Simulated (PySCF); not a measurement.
# C4H4 (1-buten-3-yne): M06-2X/cc-pVDZ

What is the energy change on altering one bond length of C4H4 (1-buten-3-yne) at M06-2X/cc-pVDZ? The job is set up through a Python script.

The calculation is run with PySCF 2.14.0.

1 further run of the same task is left out (set aside as unsound or not needed).

**Measured values to compare with.**

From NIST CCCBDB, for the gas: dipole moment 0.22 D.

The runs below are set against these values where they give the same quantity.

### 1 The molecule

C4H4: 8 atoms, total charge 0, spin state singlet. As SMILES, `C#CC=C`. The coordinates come from a PBE0-D4/def2-TZVP relaxation.

Bond lengths: C1–C2 1.203 Å, C2–C3 1.418 Å, C3–C4 1.332 Å, C1–H5 1.064 Å, C3–H6 1.087 Å, C4–H7 1.083 Å, C4–H8 1.083 Å. Angles: C1–C2–C3 178.4°, C2–C3–C4 124.2°, C2–C1–H5 179.5°, C2–C3–H6 116.0°, C4–C3–H6 119.8°, C3–C4–H7 120.7°, C3–C4–H8 121.4°, H7–C4–H8 117.8°.

### 2 A single-point energy at M06-2X/cc-pVDZ

mol.xyz

```xyz
8

C     -1.091410     1.580200    -0.894340
C     -0.344360     0.836000    -0.315100
C      0.557310    -0.009980     0.378930
C      0.447630    -1.336260     0.433930
H     -1.757270     2.231190    -1.409380
H      1.379720     0.485740     0.888310
H      1.169620    -1.929270     0.981270
H     -0.361240    -1.857610    -0.063610
```

calc.py

```python
from pyscf import gto, dft

molecule = gto.Mole()
molecule.atom = 'mol.xyz'
molecule.basis = 'cc-pvdz'
molecule.charge = 0
molecule.verbose = 3
molecule.max_memory = 1860
molecule.build()

mf = dft.RKS(molecule)
mf.xc = 'm06-2x'
mf.conv_tol = 1e-10
mf.grids.level = 5
mf.kernel()
if not mf.converged:
    mf = mf.newton().run(mf.mo_coeff, mf.mo_occ)

e_tot = mf.e_tot
print('E = %.10f Eh' % e_tot)
```

Started as:

```
OMP_NUM_THREADS=1 python calc.py
```

What it wrote:

```text
converged SCF energy = -154.673333531736
E = -154.6733335317 Eh
```

Run time: 27 s. Hardware: 1 thread of Arm Neoverse V2, shared host; peak memory 0.42 GiB.

### 3 The distorted shape at the same level

job.py

```python
from pyscf import gto, dft

system = gto.M(
    atom=[
    ('C', (-0.991517, 1.482537, -0.817073)),
    ('C', (-0.244467, 0.738337, -0.237833)),
    ('C', (0.657203, -0.107643, 0.456197)),
    ('C', (0.547523, -1.433923, 0.511197)),
    ('H', (-1.757270, 2.231190, -1.409380)),
    ('H', (1.479613, 0.388077, 0.965577)),
    ('H', (1.269513, -2.026933, 1.058537)),
    ('H', (-0.261347, -1.955273, 0.013657)),
],
    verbose=4,
    spin=0,
    basis='cc-pvdz',
    max_memory=1860,
)

calc0 = dft.RKS(system, xc='m06-2x')
calc0.conv_tol = 1e-10
calc0.grids.level = 5
calc0.kernel()
if not calc0.converged:
    calc0 = calc0.newton().run(calc0.mo_coeff, calc0.mo_occ)

energy = calc0.e_tot
print('E(%s) = %.9f' % ('M06-2X', energy))
```

Started as:

```
OMP_NUM_THREADS=1 python job.py
```

What it wrote:

```text
PySCF version 2.14.0

[INPUT] num. atoms = 8
[INPUT] num. electrons = 28
[INPUT] charge = 0
[INPUT] spin (= nelec alpha-beta = 2S) = 0
[INPUT] symmetry False subgroup None
[INPUT] Mole.unit = angstrom
[INPUT] Symbol           X                Y                Z      unit          X                Y                Z       unit  Magmom
[INPUT]  1 C     -0.991517000000   1.482537000000  -0.817073000000 AA   -1.873695577850   2.801588899534  -1.544044193777 Bohr   0.0
[INPUT]  2 C     -0.244467000000   0.738337000000  -0.237833000000 AA   -0.461975676494   1.395254717633  -0.449439233384 Bohr   0.0
[INPUT]  3 C      0.657203000000  -0.107643000000   0.456197000000 AA    1.241933678243  -0.203415789227   0.862087388848 Bohr   0.0
[INPUT]  4 C      0.547523000000  -1.433923000000   0.511197000000 AA    1.034668516900  -2.709721753715   0.966022325699 Bohr   0.0
[INPUT]  5 H     -1.757270000000   2.231190000000  -1.409380000000 AA   -3.320759026914   4.216338031868  -2.663342205440 Bohr   0.0
[INPUT]  6 H      1.479613000000   0.388077000000   0.965577000000 AA    2.796063340346   0.733359245243   1.824676082179 Bohr   0.0
[INPUT]  7 H      1.269513000000  -2.026933000000   1.058537000000 AA    2.399031881575  -3.830348242843   2.000345022719 Bohr   0.0
[INPUT]  8 H     -0.261347000000  -1.955273000000   0.013657000000 AA   -0.493874253477  -3.694930468757   0.025807989683 Bohr   0.0

nuclear repulsion = 89.8998170084488
number of shells = 32
number of NR pGTOs = 132
number of NR cGTOs = 76
basis = cc-pvdz
ecp = {}

******** <class 'pyscf.dft.rks.RKS'> ********
method = RKS
initial guess = minao
damping factor = 0
level_shift factor = 0
DIIS = <class 'pyscf.scf.diis.CDIIS'>
diis_start_cycle = 1
diis_space = 8
diis_damp = 0
SCF conv_tol = 1e-10
SCF conv_tol_grad = None
SCF max_cycles = 50
direct_scf = True
direct_scf_tol = 1e-13
XC library pyscf.dft.libxc version 7.0.0
    S. Lehtola, C. Steigemann, M. J.T. Oliveira, and M. A.L. Marques.,  SoftwareX 7, 1–5 (2018)
XC functionals = m06-2x
    Y. Zhao and D. G. Truhlar.,  Theor. Chem. Acc. 120, 215 (2008)
    Y. Zhao and D. G. Truhlar.,  Theor. Chem. Acc. 120, 215 (2008)
radial grids:
    Treutler-Ahlrichs [JCP 102, 346 (1995); DOI:10.1063/1.469408] (M4) radial grids

becke partition: Becke, JCP 88, 2547 (1988); DOI:10.1063/1.454033
pruning grids: <function nwchem_prune>
grids dens level: 5
symmetrized grids: False
atomic radii adjust function: <function treutler_atomic_radii_adjust>
small_rho_cutoff = 0
Set gradient conv threshold to 1e-05
Initial guess from minao.
tot grids = 266072
init E= -155.206364992092
  HOMO = -0.280370731009879  LUMO = -0.0730556738859498  gap/eV = 5.64133
cycle= 1 E= -154.639934121977  delta_E= 0.566  |g|= 0.252  |ddm|= 3.06
  HOMO = -0.271743822706951  LUMO = 0.0257339005781492  gap/eV = 8.09478
cycle= 2 E= -154.654660400161  delta_E= -0.0147  |g|= 0.14  |ddm|= 0.404
  HOMO = -0.303349711476358  LUMO = 0.00397944363271296  gap/eV = 8.36285
cycle= 3 E= -154.659741319649  delta_E= -0.00508  |g|= 0.0491  |ddm|= 0.166
  HOMO = -0.301201596738528  LUMO = 0.00748536165196123  gap/eV = 8.39980
cycle= 4 E= -154.66014473434  delta_E= -0.000403  |g|= 0.0292  |ddm|= 0.0528
  HOMO = -0.299716484610667  LUMO = 0.00818398348966287  gap/eV = 8.37840
cycle= 5 E= -154.660354664063  delta_E= -0.00021  |g|= 0.00501  |ddm|= 0.0316
  HOMO = -0.299531117349793  LUMO = 0.00853651891467289  gap/eV = 8.38295
cycle= 6 E= -154.660360708676  delta_E= -6.04e-06  |g|= 0.00171  |ddm|= 0.00519
  HOMO = -0.29969138994937  LUMO = 0.00843178843555581  gap/eV = 8.38446
cycle= 7 E= -154.660361498266  delta_E= -7.9e-07  |g|= 0.000436  |ddm|= 0.00176
  HOMO = -0.299704990784681  LUMO = 0.0084112384057109  gap/eV = 8.38427
cycle= 8 E= -154.660361554339  delta_E= -5.61e-08  |g|= 0.000117  |ddm|= 0.000499
  HOMO = -0.299695288187095  LUMO = 0.00843336366147485  gap/eV = 8.38461
cycle= 9 E= -154.660361560077  delta_E= -5.74e-09  |g|= 2.21e-05  |ddm|= 0.000168
  HOMO = -0.299697438880104  LUMO = 0.00843294618527457  gap/eV = 8.38465
cycle= 10 E= -154.660361560365  delta_E= -2.87e-10  |g|= 4.49e-06  |ddm|= 4.66e-05
  HOMO = -0.299697726943697  LUMO = 0.00843292510841165  gap/eV = 8.38466
cycle= 11 E= -154.660361560376  delta_E= -1.16e-11  |g|= 1.17e-06  |ddm|= 1e-05
  HOMO = -0.299697778580927  LUMO = 0.00843284630179975  gap/eV = 8.38466
Extra cycle  E= -154.660361560378  delta_E= -1.65e-12  |g|= 7.16e-07  |ddm|= 2.7e-06
converged SCF energy = -154.660361560378
E(M06-2X) = -154.660361560
```

Wall time 27 s (1 thread of Arm Neoverse V2, shared host); peak memory 0.42 GiB.

### 4 What came out

At M06-2X/cc-pVDZ:

```
                                                         quantity          value
                                        first shape: total energy  -154.67333 Eh
                                       first shape: dipole moment         0.39 D
                                         first shape: HOMO energy       -8.19 eV
                                         first shape: LUMO energy        0.19 eV
                                       first shape: HOMO–LUMO gap        8.38 eV
                                    distorted shape: total energy  -154.66036 Eh
                                   distorted shape: dipole moment         0.21 D
                                     distorted shape: HOMO energy       -8.16 eV
                                     distorted shape: LUMO energy        0.23 eV
                                   distorted shape: HOMO–LUMO gap        8.38 eV
energy change with the C1–H5 bond stretched from 1.064 to 1.224 Å       0.353 eV
```

**Reading.** With the C1–H5 bond stretched from 1.064 to 1.224 Å the energy rises by 0.35 eV (34.1 kJ/mol). The first shape isn't relaxed at this level, so the change isn't measured from a minimum. Mulliken charges (first shape) run from -0.43 on C1 to +0.40 on C2. Experiment gives 0.22 D for the dipole moment (NIST CCCBDB), so the computed value is 0.17 D (77 %) too high.
